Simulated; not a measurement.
With the unnamed program at the r²SCAN level (PAW), Zn in the hcp (Mg type) structure (P6_3/mmc) relaxes to a = 2.596 Å, c = 4.980 Å.

Electronic character: metallic (no gap).

The bulk modulus is 68.7 GPa. The relaxed-ion elastic constants in GPa are C11 = 218, C12 = 49.5, C13 = 55.2, C33 = 59.1, C44 = 38.5. The elastic constants imply a Debye temperature near 337 K. The highest mode at Γ lies at 128 cm^-1.

Measured, for comparison: V (Å³/atom) 14.86 [static lattice; 0 K; as given in K. Lejaeghere, V. Van Speybroeck, G. Van Oost et al., Critical reviews in solid state and materials sciences (2013), arXiv:1204.2733] against 14.53; B₀ (GPa) 69.7 [static lattice; 0 K; as given in Vázquez-Parga, Fernández-Martínez, Viñes, J. Chem. Theory Comput. (2023), doi:10.1021/acs.jctc.3c00612] against 68.7; C11 (GPa) 177 [0 K or low temperature; 0 K; as given in Musanna Galib, Okan K. Orhan, Mauricio Ponga, The Journal of Physical Chemistry C (2023), arXiv:2209.08184] against 218. The calculation is for a static lattice.

The r²SCAN relaxation kept the symmetry of its start; of distortions, only those at the zone centre were tested. As this level gives no gap, shear constants depend on the k-mesh and smearing (Fermi–Dirac, 0.1 eV here). As this level gives no gap, phonon frequencies hold no LO–TO term and depend on the k-mesh and smearing (Fermi–Dirac, 0.1 eV here). Axis ratios of metals converge slowly with the k-mesh, so a and c are less sure than the volume.

Potentials: the later of the program's two PAW sets.
